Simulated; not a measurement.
Data:

GaSb:
```xyz
2
Lattice="0.0000 3.1071 3.1071 3.1071 0.0000 3.1071 3.1071 3.1071 0.0000" Properties=species:S:1:pos:R:3 pbc="T T T"
Ga     0.0000     0.0000     0.0000
Sb     1.5536     1.5536     1.5536
```

This is the PBE-relaxed structure.

All from the unnamed program at the PBE level (PAW), unless another level is named. Predict the electronic character.

no gap, with almost no states at the Fermi level (zero-gap or semimetallic).

And the formation energy from the elements (no fitted shifts)?

-16 kJ/mol of atoms.

Space group F-43m (zinc blende). Symmetry was held in the PBE relaxation. The measured gap is 0.84 eV (E0, Γ; static lattice; as given in arXiv:2302.06325), which this level misses. The references are the lowest solids computed at this level, not always the standard phases. Scalar-relativistic: spin–orbit coupling is off unless named, which matters more the heavier the elements.

Potentials: the earlier of the program's two PAW sets.
